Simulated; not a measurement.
# CHSi (quartet): correlated methods under varied settings at scale of all distances = 1.311

What do other methods and options give for CHSi (quartet) at this geometry, and how long do they take?

Computed with an electronic-structure code, Gaussian basis. Level: the settings change from run to run.

18 further runs of the same task are left out: 15 that didn't finish, 3 set aside as unsound or not needed.

## 1. What is computed

The geometry derives from a PBE0/def2-TZVP stationary point (not a proven minimum). All distances are scaled together.

3 atoms, charge 0, spin multiplicity 4.

Atoms are counted from 1 here; the program's logs count them from 0.

No contacts short enough for the rule that draws bonds.

## 2. HF/6-31G

Input file in.yaml:

```yaml
crystal:
  periodic: [false, false, false]
  atoms:
    - {symbol: Si, position_ang: [0.000000, -0.109116, 0.691201]}
    - {symbol: C, position_ang: [0.000000, 0.099927, -1.711842]}
    - {symbol: H, position_ang: [0.000000, 1.849686, 1.138651]}
basis:
  gaussian: {orbitals: 6-31G}
magnetization: {spin_polarized: false, initial_magnetization: 3}
hamiltonian: {xc: hf}
accuracy: high
output: {forces: true, orbitals: {seedname: orbitals}}
```

Command:

```
dft run in.yaml --threads 1 --pin off --events-out ev --progress --plain --max-ram 2393MiB
```

What it wrote:

```text
Functional definition: HF
  name "HF"
  cite "Fock, Z. Phys. 61, 126 (1930) doi:10.1007/BF01340294"
  parent pbe
  exchange = exact_x
  correlation = 0
526 factors; integrals over basis functions are off by at most 3.8e-9 eV
mean field evaluation 1: about -8898.4840 eV, gradient 7.5e0 eV
mean field evaluation 2: about -8898.4850 eV, gradient 7.5e0 eV
mean field evaluation 4: about -8899.5506 eV, gradient 1.8e0 eV
mean field evaluation 8: about -8899.8880 eV, gradient 3.1e-1 eV
mean field evaluation 16: about -8899.8899 eV, gradient 2.2e-7 eV
mean field evaluation 32: about -8899.0870 eV, gradient 1.5e0 eV
mean field evaluation 64: about -8896.0687 eV, gradient 5.6e0 eV
mean field evaluation 96: about -8899.1531 eV, gradient 5.0e-2 eV
mean field evaluation 128: about -8898.4587 eV, gradient 1.5e0 eV
mean field -8899.88985719 eV, -327.0649196899 hartree, gradient 1.5e-8 eV, S^2 3.750000; 4 other end points of the search recorded, 0 dependent functions left out
the calculation of the forces begins
reference -8899.88985719 eV, -327.0649196899 hartree; 12, 9 occupied and 12, 15 virtual orbitals, 526 factors
Total energy: -8899.88985719 eV, -327.0649196899 hartree
Atom 0 at     0.000000    -0.109116     0.691201 Å, force     0.000000     2.917700    -1.740115 eV/Å
Atom 1 at     0.000000     0.099927    -1.711842 Å, force     0.000000    -0.121054     2.496917 eV/Å
Atom 2 at     0.000000     1.849686     1.138651 Å, force     0.000000    -2.796647    -0.756802 eV/Å
Dipole moment:    -0.000000    -0.237029     0.521989 e Å
```

It took 0.6 s on 1 thread of Arm Neoverse V1, shared host.

## 3. BCCD/6-31G

Input file in.yaml:

```yaml
crystal:
  periodic: [false, false, false]
  atoms:
    - {symbol: Si, position_ang: [0.000000, -0.109116, 0.691201]}
    - {symbol: C, position_ang: [0.000000, 0.099927, -1.711842]}
    - {symbol: H, position_ang: [0.000000, 1.849686, 1.138651]}
basis:
  gaussian: {orbitals: 6-31G}
magnetization: {spin_polarized: true, initial_magnetization: 3}
hamiltonian: {xc: {name: PBE0}}
correlation: {method: bccd, electrons: all}
```

Same command.

What it wrote (excerpt; [...] marks lines left out):

```text
Functional definition: PBE0
  name "PBE0"
  cite "Adamo & Barone, J. Chem. Phys. 110, 6158 (1999) doi:10.1063/1.478522"
  cite "Perdew, Burke & Ernzerhof, Phys. Rev. Lett. 77, 3865 (1996) doi:10.1103/PhysRevLett.77.3865"
  parent pbe
[...]
299 factors; integrals over basis functions are off by at most 2.2e-4 eV
[...]
mean field -8916.20026181 eV, -327.6643160037 hartree, gradient 4.0e-6 eV, S^2 3.758288; 4 other end points of the search recorded, 0 dependent functions left out
reference -8899.44613141 eV, -327.0486130680 hartree; 12, 9 occupied and 12, 15 virtual orbitals, 299 factors
second order -2.84323421 eV of doubles, -0.25685644 eV of singles
cycle   1  -3.36974496 eV  change   -5.1e-1 eV  update   9.2e-2
[...]
cycle  15  -3.79233189 eV  change   -7.8e-6 eV  update   1.2e-5
WARN: these amplitudes may be one of several solutions (largest doubles amplitude 0.12, level shift 1.54 eV)
Total energy: -8903.23846330 eV, -327.1879786946 hartree
```

Run time: 1.8 s. Hardware: 1 thread of Arm Neoverse V1, shared host.

From the report: ⟨S²⟩ of the determinant 3.758 (pure quartet: 3.75); correlation -3.7923 eV; largest double amplitude 0.12. The report flags that the cluster equations may have other roots.

## 4. NEVPT4(SD)(5,4)/6-31G

Changes to in.yaml since step 3:

```diff
@@ -8,4 +8,3 @@
   gaussian: {orbitals: 6-31G}
-magnetization: {spin_polarized: true, initial_magnetization: 3}
-hamiltonian: {xc: {name: PBE0}}
-correlation: {method: bccd, electrons: all}
+magnetization: {spin_polarized: false, initial_magnetization: 3}
+correlation: {method: fic_nevpt4_sd, electrons: all, active_space: {window: {electrons: 5, orbitals: 4}}}
```

Launched as before.

What it wrote (excerpt; [...] marks lines left out):

```text
Functional definition: HF
  name "HF"
  cite "Fock, Z. Phys. 61, 126 (1930) doi:10.1007/BF01340294"
  parent pbe
[...]
299 factors; integrals over basis functions are off by at most 2.2e-4 eV
[...]
mean field -8899.88977464 eV, -327.0649166559 hartree, gradient 2.6e-6 eV, S^2 3.750000; 8 other end points of the search recorded, 0 dependent functions left out
reference -8899.88977464 eV, -327.0649166559 hartree; 12, 9 occupied and 12, 15 virtual orbitals, 299 factors
state -8899.88977464 eV, -327.0649166559 hartree
state -8899.88977464 eV, -327.0649166559 hartree; corrected -8903.00542453 eV, -327.1794146775 hartree
WARN: 1 active orbitals are nearly empty or full. The corrections depend on them more than the energy does, and are more stable in an active space without them
Total energy: -8903.00542453 eV, -327.1794146775 hartree
```

It took 1.2 s on 1 thread of Arm Neoverse V1, shared host.

From the report: 3 determinants; active occupations 2.00, 1.00, 1.00, 1.00. The report marks this result as in doubt.

## 5. CCSDT(Q) on ROHF/6-31G

Changes to in.yaml since step 4:

```diff
@@ -9,2 +9,3 @@
 magnetization: {spin_polarized: false, initial_magnetization: 3}
-correlation: {method: fic_nevpt4_sd, electrons: all, active_space: {window: {electrons: 5, orbitals: 4}}}
+correlation: {method: ccsdt_q, electrons: all, diis_vectors: 1}
+accuracy: high
```

Same command.

What it wrote (excerpt; [...] marks lines left out):

```text
Functional definition: HF
  name "HF"
  cite "Fock, Z. Phys. 61, 126 (1930) doi:10.1007/BF01340294"
  parent pbe
[...]
526 factors; integrals over basis functions are off by at most 3.8e-9 eV
[...]
mean field -8899.88985719 eV, -327.0649196899 hartree, gradient 1.5e-8 eV, S^2 3.750000; 12 other end points of the search recorded, 0 dependent functions left out
[...]
determinant -8899.88985719 eV, -327.0649196899 hartree, with singles and doubles -8903.26283425 eV, -327.1888743102 hartree
determinant -8899.15316388 eV, -327.0378467099 hartree, with singles and doubles -8902.25192918 eV, -327.1517242342 hartree
determinant -8898.50639661 eV, -327.0140784511 hartree, with singles and doubles -8901.48962221 eV, -327.1237099697 hartree
determinant -8897.20117275 eV, -326.9661123591 hartree, with singles and doubles -8901.27441046 eV, -327.1158010839 hartree
determinant -8897.14768067 eV, -326.9641465614 hartree, with singles and doubles -8900.11233355 eV, -327.0730955453 hartree
determinant -8896.92447593 eV, -326.9559439383 hartree, with singles and doubles -8899.83801722 eV, -327.0630146059 hartree
reference -8899.88985719 eV, -327.0649196899 hartree; 12, 9 occupied and 12, 15 virtual orbitals, 526 factors
second order -2.32230782 eV of doubles, -0.05170926 eV of singles
cycle   1  -2.88928631 eV  change   -5.1e-1 eV  update   1.1e-1
[...]
cycle 148  -3.56123877 eV  change  -3.5e-10 eV  update  4.9e-10
perturbative correction -0.01063955 eV, -0.0003909964 hartree
Total energy: -8903.46173552 eV, -327.1961837972 hartree
```

Run time: 58 s. Hardware: 1 thread of Arm Neoverse V1, shared host; peak memory 0.65 GiB.

From the report: correlation -3.5719 eV; T1 0.049; largest double amplitude 0.11.

## 6. All runs side by side

Where basis and cores are those of an earlier FCI/6-31G run (-8903.3382 eV), and the state is the same kind, the miss against it is given. † marks a result that the program doubts.

```csv
level,correlated,functions,energy (eV),from FCI (meV),time
HF/6-31G,,24,-8899.8899,3448.4,0.6 s
BCCD/6-31G (on PBE0 orbitals) †,all,24,-8903.2385,,1.8 s
"NEVPT4(SD)(5,4)/6-31G †",all,24,-8903.0054,,1.2 s
CCSDT(Q) on ROHF/6-31G,all,24,-8903.4617,,58 s
```

## 7. What came out

| quantity | value |
| --- | --- |
| runs | 4 |
| quickest | HF/6-31G, 0.6 s |
| slowest | CCSDT(Q) on ROHF/6-31G, 58 s |

**Reading.** Total energies in different bases, with other cores or another treatment of relativity can't be set against each other. CCSDT(Q) on ROHF/6-31G took 96 times as long as HF/6-31G; the jobs differ in more than the method. Hartree-Fock, CASSCF and CASCI lack dynamic correlation by design.
